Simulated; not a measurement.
**AlB (singlet): from Hartree-Fock to the top rungs at distance B1–Al2 = 2.245 Å, cc-pVDZ**

How much of the correlation energy of AlB (singlet) does each wave-function method recover here?

The runs use an electronic-structure code, Gaussian basis; cc-pVDZ, core rule «outside noble gas», up to 6 orbitals frozen.

Plan: UHF; CCSD(T) on RHF; CCSD(T) on UHF; BCCD(T) on RHF; CISD; CCSDT(Q) on RHF; CCSDT(Q) on UHF; CCSDTQ on RHF; CASSCF and MRCISD+Q, 2 electrons in 2 orbitals; CASSCF and NEVPT2, 2 electrons in 2 orbitals; CASSCF and MRCISD+Q, 6 electrons in 8 orbitals; CASSCF and NEVPT2, 6 electrons in 8 orbitals; Full CI.

19 further runs of the same task are left out: 1 for a known fault of the program, 13 that didn't finish, 5 set aside as unsound or not needed.

### Step 1. The system

The geometry derives from a PBE0/def2-TZVP stationary point (not a proven minimum). One bond is set to the value named and the two fragments are kept rigid.

2 atoms, charge 0, spin multiplicity 1.

Atoms are counted from 1 here; the program's logs count them from 0.

Bond lengths: B1–Al2 2.245 Å.

Geometry (Å):

| atom | x (Å) | y (Å) | z (Å) |
| --- | --- | --- | --- |
| B1 | 0.00000 | 0.00000 | 0.00000 |
| Al2 | 0.00000 | 0.00000 | 2.24500 |

In the tables R marks a restricted determinant and U an unrestricted one; 'pair' is the active space of 2 electrons in 2 orbitals; 'valence' is the active space of 6 electrons in 8 orbitals; energies count from the table's Hartree-Fock row.

### Step 2. UHF

in.yaml

```yaml
crystal:
  periodic: [false, false, false]
  atoms:
    - {symbol: B, position_ang: [0.000000, 0.000000, 0.000000]}
    - {symbol: Al, position_ang: [0.000000, 0.000000, 2.245000]}
basis:
  gaussian: {orbitals: cc-pVDZ}
magnetization: {spin_polarized: true, initial_magnetization: 0}
hamiltonian: {xc: hf}
output: {orbitals: {seedname: orbitals}}
```

Started as:

```console
> dft run in.yaml --threads 1 --pin off --events-out ev --progress --plain --max-ram 2393MiB
```

Standard output:

```text
Functional definition: HF
  name "HF"
  cite "Fock, Z. Phys. 61, 126 (1930) doi:10.1007/BF01340294"
  parent pbe
  exchange = exact_x
  correlation = 0
315 factors; integrals over basis functions are off by at most 7.4e-4 eV
mean field evaluation 1: about -7248.2603 eV, gradient 2.8e0 eV
mean field evaluation 2: about -7248.2922 eV, gradient 2.9e0 eV
mean field evaluation 4: about -7248.5041 eV, gradient 6.4e-1 eV
mean field evaluation 8: about -7248.5350 eV, gradient 2.1e-1 eV
mean field evaluation 16: about -7248.6925 eV, gradient 9.9e-1 eV
mean field evaluation 32: about -7249.4582 eV, gradient 6.0e-1 eV
mean field evaluation 64: about -7249.3430 eV, gradient 3.6e-2 eV
mean field evaluation 96: about -7250.2584 eV, gradient 2.6e-1 eV
mean field evaluation 128: about -7249.9560 eV, gradient 1.4e0 eV
mean field evaluation 160: about -7250.2878 eV, gradient 7.2e-1 eV
mean field evaluation 192: about -7250.2301 eV, gradient 7.6e-1 eV
mean field evaluation 224: about -7250.1502 eV, gradient 1.1e-2 eV
mean field evaluation 256: about -7250.3388 eV, gradient 1.2e-5 eV
mean field -7250.33876580 eV, -266.4450351871 hartree, gradient 1.2e-5 eV, S^2 1.232916; 10 other end points of the search recorded, 0 dependent functions left out
reference -7250.33876580 eV, -266.4450351871 hartree; 9, 9 occupied and 23, 23 virtual orbitals, 315 factors
Total energy: -7250.33876580 eV, -266.4450351871 hartree
```

Wall time 0.72 s (1 thread of Arm Neoverse V1, shared host).

From the report: ⟨S²⟩ of the determinant 1.233 (pure singlet: 0.00). The determinant is far from a pure spin state, so its energy mixes those of several spin states (harmless only where they are near-degenerate, as at dissociation).

The unrestricted solution breaks the spin symmetry, so the restricted determinant is unstable here.

### Step 3. CCSD(T) on RHF

in.yaml

```yaml
crystal:
  periodic: [false, false, false]
  atoms:
    - {symbol: B, position_ang: [0.000000, 0.000000, 0.000000]}
    - {symbol: Al, position_ang: [0.000000, 0.000000, 2.245000]}
basis:
  gaussian: {orbitals: cc-pVDZ}
magnetization: {spin_polarized: false}
correlation: {method: ccsd_t, electrons: outside_noble_gas}
```

Same command.

Standard output (excerpt; [...] marks lines left out):

```text
Functional definition: HF
  name "HF"
  cite "Fock, Z. Phys. 61, 126 (1930) doi:10.1007/BF01340294"
  parent pbe
[...]
315 factors; integrals over basis functions are off by at most 7.4e-4 eV
[...]
mean field -7249.21126532 eV, -266.4036003086 hartree, gradient 6.4e-7 eV, S^2 0.000000; 10 other end points of the search recorded, 0 dependent functions left out; unrestricted orbitals would lower it
determinant -7249.21126532 eV, -266.4036003086 hartree, with singles and doubles -7252.82516867 eV, -266.5364088071 hartree
determinant -7248.53831691 eV, -266.3788699106 hartree, with singles and doubles -7252.75893930 eV, -266.5339749228 hartree
determinant -7240.48213407 eV, -266.0828106521 hartree, with singles and doubles -7245.88271052 eV, -266.2812781757 hartree
determinant -7249.21126532 eV, -266.4036003086 hartree, with singles and doubles -7252.83796408 eV, -266.5368790296 hartree
determinant -7248.53831691 eV, -266.3788699106 hartree, with singles and doubles -7252.76857507 eV, -266.5343290305 hartree
[...]
unrestricted determinant -7250.33876580 eV, -266.4450351870 hartree, S^2 1.2329
6 core orbitals not correlated: weight in the atoms' cores, before any rotation towards them, 1.000 or more for the frozen orbitals, at most 0.000 for the correlated occupied ones
reference -7248.53831691 eV, -266.3788699106 hartree; 3, 3 occupied and 23, 23 virtual orbitals, 315 factors
second order -3.11753014 eV of doubles, -0.00000000 eV of singles
cycle   1  -4.23025916 eV  change   -1.0e-6 eV  update   3.4e-6
perturbative correction -0.28504551 eV, -0.0104752294 hartree
Total energy: -7253.05362158 eV, -266.5448042969 hartree
```

Run time: 1.4 s. Hardware: 1 thread of Arm Neoverse V1, shared host.

From the report: correlation -4.5153 eV; T1 0.058; largest double amplitude 0.20.

### Step 4. CCSD(T) on UHF

in.yaml: that of step 3 with these lines changed.

```diff
@@ -7,3 +7,3 @@
   gaussian: {orbitals: cc-pVDZ}
-magnetization: {spin_polarized: false}
+magnetization: {spin_polarized: true, initial_magnetization: 0}
 correlation: {method: ccsd_t, electrons: outside_noble_gas}
```

Launched as before.

Standard output (excerpt; [...] marks lines left out):

```text
Functional definition: HF
  name "HF"
  cite "Fock, Z. Phys. 61, 126 (1930) doi:10.1007/BF01340294"
  parent pbe
[...]
315 factors; integrals over basis functions are off by at most 7.4e-4 eV
[...]
mean field -7250.33876580 eV, -266.4450351871 hartree, gradient 2.5e-6 eV, S^2 1.232915; 28 other end points of the search recorded, 0 dependent functions left out
determinant -7250.33876580 eV, -266.4450351871 hartree, with singles and doubles -7253.32019803 eV, -266.5546008005 hartree
determinant -7250.15020118 eV, -266.4381055651 hartree, with singles and doubles -7253.31929023 eV, -266.5545674396 hartree
determinant -7249.68315808 eV, -266.4209420476 hartree, with singles and doubles -7252.96380355 eV, -266.5415035450 hartree
determinant -7249.46937074 eV, -266.4130855079 hartree, with singles and doubles -7253.15166514 eV, -266.5484073311 hartree
[...]
determinant -7249.68315808 eV, -266.4209420476 hartree, with singles and doubles -7253.00740077 eV, -266.5431057134 hartree
determinant -7249.46937074 eV, -266.4130855079 hartree, with singles and doubles -7253.15816445 eV, -266.5486461765 hartree
determinant -7249.16747008 eV, -266.4019908634 hartree, with singles and doubles -7253.29717251 eV, -266.5537546284 hartree
6 core orbitals not correlated: weight in the atoms' cores, before any rotation towards them, 1.000 or more for the frozen orbitals, at most 0.000 for the correlated occupied ones
reference -7250.15020118 eV, -266.4381055651 hartree; 3, 3 occupied and 23, 23 virtual orbitals, 315 factors
second order -2.16030054 eV of doubles, -0.00000000 eV of singles
cycle   1  -3.18207246 eV  change    2.1e-6 eV  update   2.2e-6
perturbative correction -0.15298569 eV, -0.0056221203 hartree
WARN: the results are in doubt because among natural orbitals full CI differs from the method by +0.558 eV
Total energy: -7253.48525933 eV, -266.5606666913 hartree
In doubt: among natural orbitals full CI differs from the method by +0.558 eV
```

Wall time 5.5 s (1 thread of Arm Neoverse V1, shared host).

From the report: ⟨S²⟩ of the determinant 1.058 (pure singlet: 0.00); correlation -3.3351 eV; T1 0.029; largest double amplitude 0.11. The determinant is far from a pure spin state, so its energy mixes those of several spin states (harmless only where they are near-degenerate, as at dissociation). The program marks this result as in doubt; its last lines say why.

### Step 5. BCCD(T) on RHF

in.yaml

```yaml
crystal:
  periodic: [false, false, false]
  atoms:
    - {symbol: B, position_ang: [0.000000, 0.000000, 0.000000]}
    - {symbol: Al, position_ang: [0.000000, 0.000000, 2.245000]}
basis:
  gaussian: {orbitals: cc-pVDZ}
magnetization: {spin_polarized: false}
correlation: {method: bccd_t, electrons: outside_noble_gas}
```

Same command.

Standard output (excerpt; [...] marks lines left out):

```text
Functional definition: HF
  name "HF"
  cite "Fock, Z. Phys. 61, 126 (1930) doi:10.1007/BF01340294"
  parent pbe
[...]
315 factors; integrals over basis functions are off by at most 7.4e-4 eV
[...]
mean field -7249.21126532 eV, -266.4036003086 hartree, gradient 6.4e-7 eV, S^2 0.000000; 10 other end points of the search recorded, 0 dependent functions left out; unrestricted orbitals would lower it
determinant -7249.21126532 eV, -266.4036003086 hartree, with singles and doubles -7252.82516867 eV, -266.5364088071 hartree
determinant -7248.53831691 eV, -266.3788699106 hartree, with singles and doubles -7252.75893930 eV, -266.5339749228 hartree
determinant -7240.48213407 eV, -266.0828106521 hartree, with singles and doubles -7245.88271052 eV, -266.2812781757 hartree
determinant -7249.21126532 eV, -266.4036003086 hartree, with singles and doubles -7252.83796408 eV, -266.5368790296 hartree
determinant -7248.53831691 eV, -266.3788699106 hartree, with singles and doubles -7252.76857507 eV, -266.5343290305 hartree
[...]
unrestricted determinant -7250.33876580 eV, -266.4450351870 hartree, S^2 1.2329
6 core orbitals not correlated: weight in the atoms' cores, before any rotation towards them, 1.000 or more for the frozen orbitals, at most 0.000 for the correlated occupied ones
reference -7248.53831691 eV, -266.3788699106 hartree; 3, 3 occupied and 23, 23 virtual orbitals, 315 factors
second order -3.11753014 eV of doubles, -0.00000000 eV of singles
cycle   1  -4.19020456 eV  change    4.0e-2 eV  update   2.5e-2
[...]
cycle  14  -4.19099823 eV  change   -4.0e-6 eV  update   5.9e-6
perturbative correction -0.31886740 eV, -0.0117181607 hartree
Total energy: -7253.04818254 eV, -266.5446044156 hartree
```

It took 1.5 s on 1 thread of Arm Neoverse V1, shared host.

From the report: correlation -4.5099 eV; largest double amplitude 0.19.

### Step 6. CISD

in.yaml

```yaml
crystal:
  periodic: [false, false, false]
  atoms:
    - {symbol: B, position_ang: [0.000000, 0.000000, 0.000000]}
    - {symbol: Al, position_ang: [0.000000, 0.000000, 2.245000]}
basis:
  gaussian: {orbitals: cc-pVDZ}
correlation: {active_space: {ras: {orbitals: [3, 0, 23], electrons: 6, max_holes: 2, max_particles: 2}, fixed_orbitals: true}}
```

The command is unchanged.

Standard output:

```text
Functional definition: HF
  name "HF"
  cite "Fock, Z. Phys. 61, 126 (1930) doi:10.1007/BF01340294"
  parent pbe
  exchange = exact_x
  correlation = 0
315 factors; integrals over basis functions are off by at most 7.4e-4 eV
mean field evaluation 1: about -7248.2949 eV, gradient 4.0e0 eV
mean field evaluation 2: about -7248.2956 eV, gradient 4.0e0 eV
mean field evaluation 4: about -7248.5051 eV, gradient 9.0e-1 eV
mean field evaluation 8: about -7248.5383 eV, gradient 5.6e-3 eV
mean field evaluation 16: about -7248.9694 eV, gradient 1.6e0 eV
mean field evaluation 32: about -7248.5383 eV, gradient 3.2e-4 eV
mean field evaluation 64: about -7249.1947 eV, gradient 4.9e-1 eV
mean field evaluation 96: about -7248.2947 eV, gradient 4.0e0 eV
mean field -7249.21126532 eV, -266.4036003086 hartree, gradient 6.4e-7 eV, S^2 0.000000; 10 other end points of the search recorded, 0 dependent functions left out
reference -7249.21126532 eV, -266.4036003086 hartree; 9, 9 occupied and 23, 23 virtual orbitals, 315 factors
state -7252.53018676 eV, -266.5255684218 hartree
Total energy: -7252.53018676 eV, -266.5255684218 hartree
```

It took 0.81 s on 1 thread of Arm Neoverse V1, shared host.

From the report: 1,870 determinants.

### Step 7. CCSDT(Q) on RHF

in.yaml

```yaml
crystal:
  periodic: [false, false, false]
  atoms:
    - {symbol: B, position_ang: [0.000000, 0.000000, 0.000000]}
    - {symbol: Al, position_ang: [0.000000, 0.000000, 2.245000]}
basis:
  gaussian: {orbitals: cc-pVDZ}
magnetization: {spin_polarized: false}
correlation: {method: ccsdt_q, electrons: outside_noble_gas}
```

Launched as before.

Standard output (excerpt; [...] marks lines left out):

```text
Functional definition: HF
  name "HF"
  cite "Fock, Z. Phys. 61, 126 (1930) doi:10.1007/BF01340294"
  parent pbe
[...]
574 factors; integrals over basis functions are off by at most 1.9e-7 eV
[...]
mean field -7249.21126747 eV, -266.4036003876 hartree, gradient 5.6e-7 eV, S^2 0.000000; 10 other end points of the search recorded, 0 dependent functions left out; unrestricted orbitals would lower it
determinant -7249.21126747 eV, -266.4036003876 hartree, with singles and doubles -7252.82518658 eV, -266.5364094653 hartree
determinant -7248.53832116 eV, -266.3788700669 hartree, with singles and doubles -7252.75895498 eV, -266.5339754988 hartree
determinant -7240.48215245 eV, -266.0828113276 hartree, with singles and doubles -7245.88271728 eV, -266.2812784243 hartree
determinant -7249.21126747 eV, -266.4036003876 hartree, with singles and doubles -7252.83798243 eV, -266.5368797042 hartree
determinant -7248.53832116 eV, -266.3788700669 hartree, with singles and doubles -7252.76858920 eV, -266.5343295499 hartree
[...]
unrestricted determinant -7250.33877749 eV, -266.4450356167 hartree, S^2 1.2329
6 core orbitals not correlated: weight in the atoms' cores, before any rotation towards them, 1.000 or more for the frozen orbitals, at most 0.000 for the correlated occupied ones
reference -7248.53832116 eV, -266.3788700669 hartree; 3, 3 occupied and 23, 23 virtual orbitals, 574 factors
second order -3.11755910 eV of doubles, -0.00000000 eV of singles
cycle   1  -3.69452778 eV  change   -5.8e-1 eV  update   1.3e-1
[...]
cycle  31  -4.56263401 eV  change   -7.3e-7 eV  update   6.8e-7
perturbative correction -0.05964876 eV, -0.0021920516 hartree
Total energy: -7253.16060393 eV, -266.5487358257 hartree
```

Run time: 2.6 s. Hardware: 1 thread of Arm Neoverse V1, shared host.

From the report: correlation -4.6223 eV; T1 0.064; largest double amplitude 0.28.

### Step 8. CCSDT(Q) on UHF

in.yaml: that of step 7 with these lines changed.

```diff
@@ -7,3 +7,3 @@
   gaussian: {orbitals: cc-pVDZ}
-magnetization: {spin_polarized: false}
+magnetization: {spin_polarized: true, initial_magnetization: 0}
 correlation: {method: ccsdt_q, electrons: outside_noble_gas}
```

Same command.

Standard output (excerpt; [...] marks lines left out):

```text
Functional definition: HF
  name "HF"
  cite "Fock, Z. Phys. 61, 126 (1930) doi:10.1007/BF01340294"
  parent pbe
[...]
574 factors; integrals over basis functions are off by at most 1.9e-7 eV
[...]
mean field -7250.33877749 eV, -266.4450356168 hartree, gradient 2.0e-6 eV, S^2 1.232917; 30 other end points of the search recorded, 0 dependent functions left out
determinant -7250.33877749 eV, -266.4450356168 hartree, with singles and doubles -7253.32021836 eV, -266.5546015479 hartree
determinant -7250.15021312 eV, -266.4381060039 hartree, with singles and doubles -7253.31931134 eV, -266.5545682152 hartree
determinant -7249.68317287 eV, -266.4209425911 hartree, with singles and doubles -7252.96382107 eV, -266.5415041889 hartree
determinant -7249.46938327 eV, -266.4130859683 hartree, with singles and doubles -7253.15168330 eV, -266.5484079985 hartree
[...]
determinant -7249.46938327 eV, -266.4130859683 hartree, with singles and doubles -7253.15818311 eV, -266.5486468622 hartree
determinant -7249.16748065 eV, -266.4019912516 hartree, with singles and doubles -7253.29719381 eV, -266.5537554112 hartree
6 core orbitals not correlated: weight in the atoms' cores, before any rotation towards them, 1.000 or more for the frozen orbitals, at most 0.000 for the correlated occupied ones
reference -7250.15021312 eV, -266.4381060039 hartree; 3, 3 occupied and 23, 23 virtual orbitals, 574 factors
second order -2.16031716 eV of doubles, -0.00000000 eV of singles
cycle   1  -2.74612834 eV  change   -5.9e-1 eV  update   9.3e-2
[...]
cycle  28  -3.56083746 eV  change    7.0e-7 eV  update   4.0e-7
perturbative correction -0.05815250 eV, -0.0021370649 hartree
WARN: the results are in doubt because among natural orbitals full CI differs from the method by +0.772 eV
Total energy: -7253.76920308 eV, -266.5711014319 hartree
In doubt: among natural orbitals full CI differs from the method by +0.772 eV
```

Run time: 11 s. Hardware: 1 thread of Arm Neoverse V1, shared host.

From the report: ⟨S²⟩ of the determinant 1.058 (pure singlet: 0.00); correlation -3.6190 eV; T1 0.028; largest double amplitude 0.57. The determinant is far from a pure spin state, so its energy mixes those of several spin states (harmless only where they are near-degenerate, as at dissociation). Mind the lines of doubt at the end of the log.

### Step 9. CCSDTQ on RHF

in.yaml

```yaml
crystal:
  periodic: [false, false, false]
  atoms:
    - {symbol: B, position_ang: [0.000000, 0.000000, 0.000000]}
    - {symbol: Al, position_ang: [0.000000, 0.000000, 2.245000]}
basis:
  gaussian: {orbitals: cc-pVDZ}
magnetization: {spin_polarized: false}
correlation: {method: ccsdtq, electrons: outside_noble_gas}
```

Same command.

Standard output (excerpt; [...] marks lines left out):

```text
Functional definition: HF
  name "HF"
  cite "Fock, Z. Phys. 61, 126 (1930) doi:10.1007/BF01340294"
  parent pbe
[...]
574 factors; integrals over basis functions are off by at most 1.9e-7 eV
[...]
mean field -7249.21126747 eV, -266.4036003876 hartree, gradient 5.6e-7 eV, S^2 0.000000; 10 other end points of the search recorded, 0 dependent functions left out; unrestricted orbitals would lower it
determinant -7249.21126747 eV, -266.4036003876 hartree, with singles and doubles -7252.82518658 eV, -266.5364094653 hartree
determinant -7248.53832116 eV, -266.3788700669 hartree, with singles and doubles -7252.75895498 eV, -266.5339754988 hartree
determinant -7240.48215245 eV, -266.0828113276 hartree, with singles and doubles -7245.88271728 eV, -266.2812784243 hartree
determinant -7249.21126747 eV, -266.4036003876 hartree, with singles and doubles -7252.83798243 eV, -266.5368797042 hartree
determinant -7248.53832116 eV, -266.3788700669 hartree, with singles and doubles -7252.76858920 eV, -266.5343295499 hartree
[...]
unrestricted determinant -7250.33877749 eV, -266.4450356167 hartree, S^2 1.2329
6 core orbitals not correlated: weight in the atoms' cores, before any rotation towards them, 1.000 or more for the frozen orbitals, at most 0.000 for the correlated occupied ones
reference -7248.53832116 eV, -266.3788700669 hartree; 3, 3 occupied and 23, 23 virtual orbitals, 574 factors
second order -3.11755910 eV of doubles, -0.00000000 eV of singles
cycle   1  -3.69452778 eV  change   -5.8e-1 eV  update   1.3e-1
[...]
cycle  53  -4.66966939 eV  change    7.0e-7 eV  update   4.7e-7
WARN: these amplitudes may be one of several solutions (largest doubles amplitude 0.87, level shift 0.00 eV)
Total energy: -7253.20799055 eV, -266.5504772519 hartree
```

Run time: 27 s. Hardware: 1 thread of Arm Neoverse V1, shared host.

From the report: correlation -4.6697 eV; T1 0.065; largest double amplitude 0.87. The report flags that the cluster equations may have other roots.

### Step 10. CASSCF and MRCISD+Q, 2 electrons in 2 orbitals

in.yaml: that of step 9 with these lines changed.

```diff
@@ -7,3 +7,2 @@
   gaussian: {orbitals: cc-pVDZ}
-magnetization: {spin_polarized: false}
-correlation: {method: ccsdtq, electrons: outside_noble_gas}
+correlation: {method: fic_mrcisd_q, electrons: outside_noble_gas, active_space: {window: {electrons: 2, orbitals: 2}}}
```

The command is unchanged.

Standard output (excerpt; [...] marks lines left out):

```text
Functional definition: HF
  name "HF"
  cite "Fock, Z. Phys. 61, 126 (1930) doi:10.1007/BF01340294"
  parent pbe
[...]
315 factors; integrals over basis functions are off by at most 7.4e-4 eV
[...]
mean field -7249.21126532 eV, -266.4036003086 hartree, gradient 6.4e-7 eV, S^2 0.000000; 10 other end points of the search recorded, 0 dependent functions left out; unrestricted orbitals would lower it
reference -7249.21126532 eV, -266.4036003086 hartree; 9, 9 occupied and 23, 23 virtual orbitals, 315 factors
state -7249.77888324 eV, -266.4244598824 hartree
contracted CI cycle   1: correlation 0.00000000 eV, 0.0000000000 hartree, residual 9.41e0 eV
contracted CI cycle   2: correlation -2.64292073 eV, -0.0971255452 hartree, residual 2.17e0 eV
contracted CI cycle   3: correlation -2.81105811 eV, -0.1033044803 hartree, residual 8.92e-1 eV
[...]
contracted CI cycle  11: correlation -2.92870461 eV, -0.1076279094 hartree, residual 8.84e-3 eV
contracted CI cycle  12: correlation -2.92870746 eV, -0.1076280138 hartree, residual 3.53e-3 eV
contracted CI cycle  13: correlation -2.92870799 eV, -0.1076280335 hartree, residual 1.77e-3 eV
contracted CI cycle  14: correlation -2.92870814 eV, -0.1076280391 hartree, residual 1.05e-3 eV
contracted CI cycle  15: correlation -2.92870820 eV, -0.1076280413 hartree, residual 7.24e-4 eV
contracted CI cycle  16: correlation -2.92870823 eV, -0.1076280424 hartree, residual 5.08e-4 eV
contracted CI cycle  17: correlation -2.92870825 eV, -0.1076280430 hartree, residual 3.84e-4 eV
contracted CI cycle  18: correlation -2.92870826 eV, -0.1076280433 hartree, residual 2.51e-4 eV
state -7249.68840202 eV, -266.4211347589 hartree; corrected -7253.01303161 eV, -266.5433126427 hartree
state -7249.77888324 eV, -266.4244598824 hartree; corrected -7253.03076060 eV, -266.5439641711 hartree
Total energy: -7253.03076060 eV, -266.5439641711 hartree
```

It took 1.5 s on 1 thread of Arm Neoverse V1, shared host.

From the report: 2 determinants; active occupations 1.90, 0.10.

(Continued in part 2 of 2.)
